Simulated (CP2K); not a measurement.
# HCN (hydrogen cyanide) at AM1

What is the vertical singlet–triplet gap of HCN (hydrogen cyanide) at AM1? 

Program for the calculation: CP2K 2026.2.

8 further runs of the same task are left out: 7 that didn't finish, 1 set aside as unsound or not needed.

**The experiment to reproduce.**

From NIST CCCBDB, for the gas: dipole moment 2.98 D.

The runs below are set against these values where they give the same quantity.

## 1. The molecule

HCN: 3 atoms, total charge 0, spin state singlet. As SMILES, `C#N`. Geometry: relaxed at PBE0-D4/def2-TZVP.

Bond lengths: C1–N2 1.146 Å, C1–H3 1.069 Å. Angles: N2–C1–H3 180.0°.

## 2. A single-point energy at AM1

The input, molecule.xyz:

```xyz
3

C     -0.005600    -0.024400    -0.005600
N      0.252000     1.061000     0.255200
H     -0.246400    -1.036600    -0.249500
```

The input, job.inp:

```
&GLOBAL
   PROJECT_NAME job
   RUN_TYPE ENERGY
   PRINT_LEVEL MEDIUM
&END GLOBAL
&FORCE_EVAL
   METHOD Quickstep
   &DFT
      &QS
         METHOD AM1
         EPS_DEFAULT 1.0E-10
         &SE
            &COULOMB
               CUTOFF [angstrom] 50
               RC_RANGE [angstrom] 0
            &END COULOMB
            &EXCHANGE
               CUTOFF [angstrom] 50
               RC_RANGE [angstrom] 0
            &END EXCHANGE
         &END SE
      &END QS
      &POISSON
         PERIODIC NONE
         POISSON_SOLVER ANALYTIC
      &END POISSON
      &SCF
         SCF_GUESS ATOMIC
         EPS_SCF 1.0E-07
         MAX_SCF 40
         &OT
            MINIMIZER DIIS
            PRECONDITIONER FULL_SINGLE_INVERSE
         &END OT
         &OUTER_SCF
            EPS_SCF 1.0E-07
            MAX_SCF 5
         &END OUTER_SCF
      &END SCF
      &PRINT
         &MOMENTS
            PERIODIC F
            REFERENCE COM
            MAX_MOMENT 1
         &END MOMENTS
         &MO_CUBES
            NLUMO 1
            NHOMO -1
            WRITE_CUBE F
         &END MO_CUBES
         &HIRSHFELD OFF
         &END HIRSHFELD
      &END PRINT
   &END DFT
   &SUBSYS
      &CELL
         ABC 8.5 10.1 8.5
         PERIODIC NONE
      &END CELL
      &TOPOLOGY
         COORD_FILE_NAME molecule.xyz
         COORD_FILE_FORMAT XYZ
         &CENTER_COORDINATES
         &END CENTER_COORDINATES
      &END TOPOLOGY
   &END SUBSYS
&END FORCE_EVAL
```

On the command line:

```bash
$ OMP_NUM_THREADS=1 cp2k.psmp -i job.inp > job.out 2>&1
```

Standard output, cut to the lines that bear on the results:

```text
CP2K| version string:                                       CP2K version 2026.2
[...]
 GLOBAL| Method name                                                        CP2K
[...]
 GLOBAL| Run type                                                         ENERGY
[...]
                             - Atoms:                                          3
[...]
                             - Spherical basis functions:                      9
[...]
 Number of electrons:                                                         10
[...]
     1 OT DIIS     0.80E-01    0.0     0.62894235       -10.7783705778 -1.08E+01
[...]
     5 OT DIIS     0.80E-01    0.0     0.00000005       -12.7825362518 -2.91E-13
  *** SCF run converged in     5 steps ***
  Core-core repulsion energy [eV]:                            265.36902028063537
  Core Hamiltonian energy [eV]:                              -552.06544418269095
  Two-electron integral energy [eV]:                         -122.26815341398678
  Electronic energy [eV]:                                    -613.19952088968432
  Total energy [eV]:                                         -347.83050060904895
  Atomic reference energy [eV]:                               349.18995495722476
  Heat of formation [kcal/mol]:                                31.34976450522695
[...]
 SE_DIPOLE| Moment [Debye]          0.52919507       2.22630323       0.53592493
 SE_DIPOLE| Derivative [a.u.]       0.00000000       0.00000000       0.00000000
 *** WARNING in qs_scf_post_se.F:140 :: Printing of MO cube files not ***
 *** implemented for Semi-Empirical method.                           ***
 ENERGY| Total FORCE_EVAL ( QS ) energy [hartree]            -12.782536251835751
[...]
```

It took 0.96 s on 1 thread of AMD EPYC 9R45 (Zen 5), shared host; peak memory 0.19 GiB.

## 3. The triplet

molecule.xyz is that of step 2.

The input, gas.inp:

```
&GLOBAL
    PROJECT_NAME gas
    RUN_TYPE ENERGY
    PRINT_LEVEL MEDIUM
&END GLOBAL

&FORCE_EVAL
    METHOD QUICKSTEP
    &DFT
        CHARGE 0
        MULTIPLICITY 3
        UNRESTRICTED_KOHN_SHAM T
        &QS
            METHOD AM1
            EPS_DEFAULT 1.0E-10
            &SE
                &COULOMB
                    CUTOFF [angstrom] 50
                    RC_RANGE [angstrom] 0
                &END COULOMB
                &EXCHANGE
                    CUTOFF [angstrom] 50
                    RC_RANGE [angstrom] 0
                &END EXCHANGE
            &END SE
        &END QS
        &POISSON
            PERIODIC NONE
            POISSON_SOLVER ANALYTIC
        &END POISSON
        &SCF
            SCF_GUESS ATOMIC
            EPS_SCF 1.0E-07
            MAX_SCF 40
            &OT ON
                MINIMIZER DIIS
                PRECONDITIONER FULL_SINGLE_INVERSE
            &END OT
            &OUTER_SCF
                EPS_SCF 1.0E-07
                MAX_SCF 5
            &END OUTER_SCF
        &END SCF
        &PRINT
            &MOMENTS
                PERIODIC F
                REFERENCE COM
                MAX_MOMENT 1
            &END MOMENTS
            &MO_CUBES
                NLUMO 1
                NHOMO -1
                WRITE_CUBE F
            &END MO_CUBES
            &HIRSHFELD OFF
            &END HIRSHFELD
        &END PRINT
    &END DFT
    &SUBSYS
        &CELL
            ABC [angstrom] 8.5 10.1 8.5
            PERIODIC NONE
        &END CELL
        &TOPOLOGY
            COORD_FILE_NAME molecule.xyz
            COORD_FILE_FORMAT XYZ
            &CENTER_COORDINATES
            &END CENTER_COORDINATES
        &END TOPOLOGY
    &END SUBSYS
&END FORCE_EVAL
```

On the command line:

```bash
$ OMP_NUM_THREADS=1 cp2k.psmp -i gas.inp -o gas.out
```

Standard output, cut to the lines that bear on the results:

```text
CP2K| version string:                                       CP2K version 2026.2
[...]
 GLOBAL| Method name                                                        CP2K
[...]
 GLOBAL| Run type                                                         ENERGY
[...]
                             - Atoms:                                          3
[...]
                             - Spherical basis functions:                      9
[...]
 Number of electrons:                                                          6
[...]
     1 OT DIIS     0.80E-01    0.0     0.32053972       -10.8021118468 -1.08E+01
[...]
     4 OT DIIS     0.80E-01    0.0     0.00000009       -12.5818256786 -3.89E-12
  *** SCF run converged in     4 steps ***
  Core-core repulsion energy [eV]:                            265.36902028063537
  Core Hamiltonian energy [eV]:                              -544.68533329531488
  Two-electron integral energy [eV]:                         -126.10515028437528
  Electronic energy [eV]:                                    -607.73790843750248
  Total energy [eV]:                                         -342.36888815686711
  Atomic reference energy [eV]:                               349.18995495722476
  Heat of formation [kcal/mol]:                               157.29754967688137
[...]
 SE_DIPOLE| Moment [Debye]          0.48620043       2.04563018       0.49234898
 SE_DIPOLE| Derivative [a.u.]       0.00000000       0.00000000       0.00000000
 *** WARNING in qs_scf_post_se.F:140 :: Printing of MO cube files not ***
 *** implemented for Semi-Empirical method.                           ***
 ENERGY| Total FORCE_EVAL ( QS ) energy [hartree]            -12.581825678607556
[...]
```

Run time: 1.5 s. Hardware: 1 thread of AMD EPYC 9R45 (Zen 5), shared host; peak memory 0.19 GiB.

## 4. Results

Level: AM1.

| quantity | value |
| --- | --- |
| singlet: total energy | -12.78254 Eh |
| singlet: dipole moment | 2.35 D |
| singlet: heat of formation | 31.3 kcal/mol |
| triplet: total energy | -12.58183 Eh |
| triplet: dipole moment | 2.16 D |
| triplet: heat of formation | 157.3 kcal/mol |
| vertical energy of the triplet above the singlet | 5.462 eV |

What this shows: At this shape the triplet lies 5.46 eV (126 kcal/mol) above the singlet. Experiment gives 2.98 D for the dipole moment (NIST CCCBDB), so the computed value is 0.63 D (21 %) too low.
